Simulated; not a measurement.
# NaB+ (doublet): PBE, r2SCAN, PBE0, B3LYP, r2SCAN0, wB97M-V, B2PLYP, RPA-PBE over vertical gaps between states, cc-pVQZ

Aim: run NaB+ (doublet) with these functionals over vertical gaps between states, and hold them against the top wave-function level at the same points.

Program: an electronic-structure code, Gaussian basis. Level of theory: cc-pVQZ, all electrons in the functionals, frozen cores in the correlation of double hybrids and RPA. These are calculated values, not measurements.

The runs, in order: PBE, r2SCAN, PBE0, B3LYP, r2SCAN0, wB97M-V, B2PLYP, RPA-PBE, at charge 1, doublet; charge 1, quartet.

11 further runs of the same task are left out: 2 for a known fault of the program, 6 that didn't finish, 3 set aside as unsound or not needed.

### Step 1. The system

The geometry is a PBE0/def2-TZVP stationary point (not a proven minimum).

2 atoms, charge 1, spin multiplicity 2.

Atoms are counted from 1 here; the program's logs count them from 0.

Bond lengths: B1–Na2 2.860 Å.

No dispersion term is added; wB97M-V holds VV10 nonlocal correlation. B3LYP takes the VWN-RPA correlation.

The geometry shown and the zero of energy belong to the point charge 1, doublet. The yardstick, UCCSD(T), and other wave-function levels (R restricted, U unrestricted, valence and pair active spaces) come from earlier runs.

### Step 2. PBE, charge 1, doublet

Input file in.yaml:

```yaml
crystal:
  periodic: [false, false, false]
  atoms:
    - {symbol: B, position_ang: [0.000000, 0.000000, 0.000000]}
    - {symbol: Na, position_ang: [0.000000, 0.000000, 2.860400]}
basis:
  gaussian: {orbitals: cc-pVQZ}
total_charge: 1
magnetization: {spin_polarized: true, initial_magnetization: 1}
hamiltonian: {xc: {name: PBE}}
output: {orbitals: {seedname: orbitals}}
```

Started as:

```console
$ dft run in.yaml --threads 1 --pin off --events-out ev --progress --plain --max-ram 2393MiB
```

What it wrote:

```text
Functional definition: PBE
  name "PBE"
  cite "Perdew, Burke & Ernzerhof, Phys. Rev. Lett. 77, 3865 (1996) doi:10.1103/PhysRevLett.77.3865"
  parent pbe
  parameter kappa = 0.804
  parameter beta = 0.06672455060314922
  exchange = pbe_x(kappa = kappa, mu = beta*pi^2/3)
  correlation = pbe_c(beta = beta)
433 factors; their error is unknown
mean field evaluation 1: about -5076.5510 eV, gradient 1.2e1 eV
mean field evaluation 2: about -5076.7263 eV, gradient 9.3e0 eV
mean field evaluation 4: about -5077.8303 eV, gradient 3.1e-1 eV
mean field evaluation 8: about -5077.8108 eV, gradient 2.7e-3 eV
mean field evaluation 16: about -5077.8108 eV, gradient 1.5e-5 eV
mean field evaluation 32: about -5077.4285 eV, gradient 4.1e0 eV
mean field -5077.81078765 eV, -186.6061045822 hartree, gradient 1.5e-5 eV, S^2 0.753125; 4 other end points of the search recorded, 0 dependent functions left out
reference -5077.81084320 eV, -186.6061066237 hartree; 8, 7 occupied and 106, 107 virtual orbitals, 433 factors
Total energy: -5077.81084320 eV, -186.6061066237 hartree
```

It took 2.9 s on 1 thread of Intel Xeon 6975P-C, shared host.

From the report: ⟨S²⟩ of the determinant 0.753 (pure doublet: 0.75).

### Step 3. PBE, charge 1, quartet

in.yaml, as its differences from that of step 2:

```diff
@@ -8,3 +8,3 @@
 total_charge: 1
-magnetization: {spin_polarized: true, initial_magnetization: 1}
+magnetization: {spin_polarized: true, initial_magnetization: 3}
 hamiltonian: {xc: {name: PBE}}
```

The command is unchanged.

What it wrote:

```text
Functional definition: PBE
  name "PBE"
  cite "Perdew, Burke & Ernzerhof, Phys. Rev. Lett. 77, 3865 (1996) doi:10.1103/PhysRevLett.77.3865"
  parent pbe
  parameter kappa = 0.804
  parameter beta = 0.06672455060314922
  exchange = pbe_x(kappa = kappa, mu = beta*pi^2/3)
  correlation = pbe_c(beta = beta)
433 factors; their error is unknown
mean field evaluation 1: about -5072.9387 eV, gradient 1.1e1 eV
mean field evaluation 2: about -5073.1048 eV, gradient 9.4e0 eV
mean field evaluation 4: about -5074.2788 eV, gradient 9.6e-2 eV
mean field evaluation 8: about -5074.2590 eV, gradient 2.1e-3 eV
mean field evaluation 16: about -5074.2590 eV, gradient 3.6e-2 eV
mean field evaluation 32: about -5073.7878 eV, gradient 4.8e-1 eV
mean field -5074.25904804 eV, -186.4755805593 hartree, gradient 2.6e-5 eV, S^2 3.750010; 8 other end points of the search recorded, 0 dependent functions left out
reference -5074.25910359 eV, -186.4755826006 hartree; 9, 6 occupied and 105, 108 virtual orbitals, 433 factors
Total energy: -5074.25910359 eV, -186.4755826006 hartree
```

Run time: 3.7 s. Hardware: 1 thread of Intel Xeon 6975P-C, shared host.

From the report: ⟨S²⟩ of the determinant 3.750 (pure quartet: 3.75).

From charge 1, doublet: +3.552 eV.

### Step 4. r2SCAN, charge 1, doublet

Input file in.yaml:

```yaml
crystal:
  periodic: [false, false, false]
  atoms:
    - {symbol: B, position_ang: [0.000000, 0.000000, 0.000000]}
    - {symbol: Na, position_ang: [0.000000, 0.000000, 2.860400]}
basis:
  gaussian: {orbitals: cc-pVQZ}
total_charge: 1
magnetization: {spin_polarized: true, initial_magnetization: 1}
hamiltonian: {xc: {name: r2SCAN}}
```

Same command.

What it wrote:

```text
Functional definition: r2SCAN
  name "r2SCAN"
  cite "Furness, Kaplan, Ning, Perdew & Sun, J. Phys. Chem. Lett. 11, 8208 (2020) doi:10.1021/acs.jpclett.0c02405"
  cite "Furness, Kaplan, Ning, Perdew & Sun, J. Phys. Chem. Lett. 11, 9248 (2020) doi:10.1021/acs.jpclett.0c03077"
  parent r2scan
  parameter k0 = 0.174
  parameter k1 = 0.065
  parameter a1 = 4.9479
  exchange = r2scan_x(k0 = k0, k1 = k1, a1 = a1)
  correlation = r2scan_c
433 factors; their error is unknown
mean field evaluation 1: about -5080.0691 eV, gradient 1.0e1 eV
mean field evaluation 2: about -5080.7874 eV, gradient 4.6e0 eV
mean field evaluation 4: about -5080.9662 eV, gradient 1.1e-1 eV
mean field evaluation 8: about -5080.9468 eV, gradient 1.0e-2 eV
mean field evaluation 16: about -5080.1899 eV, gradient 5.6e0 eV
mean field evaluation 32: about -5080.3750 eV, gradient 5.6e0 eV
mean field -5080.94680360 eV, -186.7213510427 hartree, gradient 1.5e-5 eV, S^2 0.757674; 5 other end points of the search recorded, 0 dependent functions left out
reference -5080.94682317 eV, -186.7213517622 hartree; 8, 7 occupied and 106, 107 virtual orbitals, 433 factors
Total energy: -5080.94682317 eV, -186.7213517622 hartree
```

It took 7 s on 1 thread of Intel Xeon 6975P-C, shared host.

From the report: ⟨S²⟩ of the determinant 0.758 (pure doublet: 0.75).

### Step 5. r2SCAN, charge 1, quartet

in.yaml, as its differences from that of step 4:

```diff
@@ -8,3 +8,4 @@
 total_charge: 1
-magnetization: {spin_polarized: true, initial_magnetization: 1}
+magnetization: {spin_polarized: true, initial_magnetization: 3}
 hamiltonian: {xc: {name: r2SCAN}}
+output: {forces: true}
```

Same command.

What it wrote, cut to the lines that bear on the results:

```text
Functional definition: r2SCAN
  name "r2SCAN"
  cite "Furness, Kaplan, Ning, Perdew & Sun, J. Phys. Chem. Lett. 11, 8208 (2020) doi:10.1021/acs.jpclett.0c02405"
  cite "Furness, Kaplan, Ning, Perdew & Sun, J. Phys. Chem. Lett. 11, 9248 (2020) doi:10.1021/acs.jpclett.0c03077"
  parent r2scan
[...]
433 factors; their error is unknown
[...]
mean field -5077.76940293 eV, -186.6045837220 hartree, gradient 2.1e-5 eV, S^2 3.750024; 7 other end points of the search recorded, 0 dependent functions left out
[...]
reference -5077.76942148 eV, -186.6045844036 hartree; 9, 6 occupied and 105, 108 virtual orbitals, 433 factors
Total energy: -5077.76942148 eV, -186.6045844036 hartree
Atom 0 at     0.000000     0.000000     0.000000 Å, force    -0.000000    -0.000000    -0.127449 eV/Å
Atom 1 at     0.000000     0.000000     2.860400 Å, force    -0.000000    -0.000000     0.127449 eV/Å
Dipole moment:    -0.000000     0.000000     0.586373 e Å
```

It took 7 s on 1 thread of Intel Xeon 6975P-C, shared host.

From the report: ⟨S²⟩ of the determinant 3.750 (pure quartet: 3.75).

From charge 1, doublet: +3.177 eV.

### Step 6. PBE0, charge 1, doublet

in.yaml, as its differences from that of step 5:

```diff
@@ -8,4 +8,4 @@
 total_charge: 1
-magnetization: {spin_polarized: true, initial_magnetization: 3}
-hamiltonian: {xc: {name: r2SCAN}}
-output: {forces: true}
+magnetization: {spin_polarized: true, initial_magnetization: 1}
+hamiltonian: {xc: {name: PBE0}}
+output: {orbitals: {seedname: orbitals}}
```

Same command.

What it wrote:

```text
Functional definition: PBE0
  name "PBE0"
  cite "Adamo & Barone, J. Chem. Phys. 110, 6158 (1999) doi:10.1063/1.478522"
  cite "Perdew, Burke & Ernzerhof, Phys. Rev. Lett. 77, 3865 (1996) doi:10.1103/PhysRevLett.77.3865"
  parent pbe
  parameter a = 0.25
  parameter kappa = 0.804
  parameter beta = 0.06672455060314922
  exchange = (1 - a)*pbe_x(kappa = kappa, mu = beta*pi^2/3) + a*exact_x
  correlation = pbe_c(beta = beta)
438 factors; their error is unknown
mean field evaluation 1: about -5077.6062 eV, gradient 9.3e0 eV
mean field evaluation 2: about -5078.3005 eV, gradient 3.4e0 eV
mean field evaluation 4: about -5078.3927 eV, gradient 8.5e-2 eV
mean field evaluation 8: about -5078.4525 eV, gradient 1.9e-3 eV
mean field evaluation 16: about -5078.1164 eV, gradient 3.1e0 eV
mean field -5078.45250619 eV, -186.6296873038 hartree, gradient 2.8e-5 eV, S^2 0.754325; 1 other end points of the search recorded, 0 dependent functions left out
reference -5078.45254374 eV, -186.6296886838 hartree; 8, 7 occupied and 106, 107 virtual orbitals, 438 factors
Total energy: -5078.45254374 eV, -186.6296886838 hartree
```

Wall time 1.8 s (1 thread of Intel Xeon 6975P-C, shared host).

From the report: ⟨S²⟩ of the determinant 0.754 (pure doublet: 0.75).

### Step 7. PBE0, charge 1, quartet

in.yaml, as its differences from that of step 6:

```diff
@@ -8,4 +8,4 @@
 total_charge: 1
-magnetization: {spin_polarized: true, initial_magnetization: 1}
+magnetization: {spin_polarized: true, initial_magnetization: 3}
 hamiltonian: {xc: {name: PBE0}}
-output: {orbitals: {seedname: orbitals}}
+output: {forces: true, orbitals: {seedname: orbitals}}
```

The command is unchanged.

What it wrote, cut to the lines that bear on the results:

```text
Functional definition: PBE0
  name "PBE0"
  cite "Adamo & Barone, J. Chem. Phys. 110, 6158 (1999) doi:10.1063/1.478522"
  cite "Perdew, Burke & Ernzerhof, Phys. Rev. Lett. 77, 3865 (1996) doi:10.1103/PhysRevLett.77.3865"
  parent pbe
[...]
438 factors; their error is unknown
[...]
mean field -5074.95820087 eV, -186.5012739518 hartree, gradient 2.2e-5 eV, S^2 3.750007; 1 other end points of the search recorded, 0 dependent functions left out
[...]
reference -5074.95823804 eV, -186.5012753178 hartree; 9, 6 occupied and 105, 108 virtual orbitals, 438 factors
Total energy: -5074.95823804 eV, -186.5012753178 hartree
Atom 0 at     0.000000     0.000000     0.000000 Å, force    -0.000000     0.000000    -0.132116 eV/Å
Atom 1 at     0.000000     0.000000     2.860400 Å, force     0.000000    -0.000000     0.132116 eV/Å
Dipole moment:    -0.000000     0.000000     0.576426 e Å
```

Run time: 2.9 s. Hardware: 1 thread of Intel Xeon 6975P-C, shared host.

From the report: ⟨S²⟩ of the determinant 3.750 (pure quartet: 3.75).

From charge 1, doublet: +3.494 eV.

### Step 8. B3LYP, charge 1, doublet

Input file in.yaml:

```yaml
crystal:
  periodic: [false, false, false]
  atoms:
    - {symbol: B, position_ang: [0.000000, 0.000000, 0.000000]}
    - {symbol: Na, position_ang: [0.000000, 0.000000, 2.860400]}
basis:
  gaussian: {orbitals: cc-pVQZ}
total_charge: 1
magnetization: {spin_polarized: true, initial_magnetization: 1}
hamiltonian: {xc: {name: B3LYP}}
```

The command is unchanged.

What it wrote, cut to the lines that bear on the results:

```text
Functional definition: B3LYP
  name "B3LYP"
  cite "Stephens, Devlin, Chabalowski & Frisch, J. Phys. Chem. 98, 11623 (1994) doi:10.1021/j100096a001"
  cite "Becke, Phys. Rev. A 38, 3098 (1988) doi:10.1103/PhysRevA.38.3098"
  cite "Lee, Yang & Parr, Phys. Rev. B 37, 785 (1988) doi:10.1103/PhysRevB.37.785"
  cite "Vosko, Wilk & Nusair, Can. J. Phys. 58, 1200 (1980) doi:10.1139/p80-159"
[...]
433 factors; their error is unknown
[...]
mean field -5082.73270747 eV, -186.7869817994 hartree, gradient 1.8e-5 eV, S^2 0.753289; 1 other end points of the search recorded, 0 dependent functions left out
reference -5082.73293600 eV, -186.7869901978 hartree; 8, 7 occupied and 106, 107 virtual orbitals, 433 factors
Total energy: -5082.73293600 eV, -186.7869901978 hartree
```

Wall time 2.9 s (1 thread of Intel Xeon 6975P-C, shared host).

From the report: ⟨S²⟩ of the determinant 0.753 (pure doublet: 0.75).

### Step 9. B3LYP, charge 1, quartet

in.yaml, as its differences from that of step 8:

```diff
@@ -8,3 +8,3 @@
 total_charge: 1
-magnetization: {spin_polarized: true, initial_magnetization: 1}
+magnetization: {spin_polarized: true, initial_magnetization: 3}
 hamiltonian: {xc: {name: B3LYP}}
```

The command is unchanged.

What it wrote, cut to the lines that bear on the results:

```text
Functional definition: B3LYP
  name "B3LYP"
  cite "Stephens, Devlin, Chabalowski & Frisch, J. Phys. Chem. 98, 11623 (1994) doi:10.1021/j100096a001"
  cite "Becke, Phys. Rev. A 38, 3098 (1988) doi:10.1103/PhysRevA.38.3098"
  cite "Lee, Yang & Parr, Phys. Rev. B 37, 785 (1988) doi:10.1103/PhysRevB.37.785"
  cite "Vosko, Wilk & Nusair, Can. J. Phys. 58, 1200 (1980) doi:10.1139/p80-159"
[...]
433 factors; their error is unknown
[...]
mean field -5078.88036632 eV, -186.6454108733 hartree, gradient 7.9e-6 eV, S^2 3.750010; 1 other end points of the search recorded, 0 dependent functions left out
reference -5078.88061579 eV, -186.6454200413 hartree; 9, 6 occupied and 105, 108 virtual orbitals, 433 factors
Total energy: -5078.88061579 eV, -186.6454200413 hartree
```

It took 2.4 s on 1 thread of Intel Xeon 6975P-C, shared host.

From the report: ⟨S²⟩ of the determinant 3.750 (pure quartet: 3.75).

From charge 1, doublet: +3.852 eV.

(Continued in part 2 of 2.)
